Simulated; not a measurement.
PdS (P4_2/m): measured values beside static-lattice DFT from the program (plane waves, PAW), each functional on its own relaxed cell.

Basis and source of the measured values:
- gap: optical gap; temperature not stated; as given in Muhammad Ali Ehsan, Huang Nay Ming, Vickie McKee et al., New Journal of Chemistry (2014), doi:10.1039/c4nj00564c
- ΔH_f: room temperature; 298 K; as given in Amanda Wang, Ryan Kingsbury, Matthew McDermott et al., Scientific Reports (2021), doi:10.1038/s41598-021-94550-5

```json
[
 {"quantity": "gap (eV)", "measured": "1.56", "PBE": "?"},
 {"quantity": "ΔH_f (eV/atom)", "measured": "-0.37", "PBE": "?"}
]
```

Question: What belongs in the gaps?

Answer: 
- gap (eV), PBE: 0.00
- ΔH_f (eV/atom), PBE: -0.38

Where the basis is not the static lattice, differences also hold thermal and zero-point effects, which the calculations leave out.

Standing as an ambient phase not checked: PdS, P4_2/m (Pd on 4j, Pd on 2e, Pd on 2c, S on 8k). The cell was relaxed under the symmetry of its start. Rows with no word on spin ran without spin polarisation. Scalar-relativistic: spin–orbit coupling is off unless named, which matters more the heavier the elements.

Potentials: the later of the program's two PAW sets.

The program is a plane-wave DFT code.

Formation energies count from the lowest solids of the elements computed at the same level, not from gases.
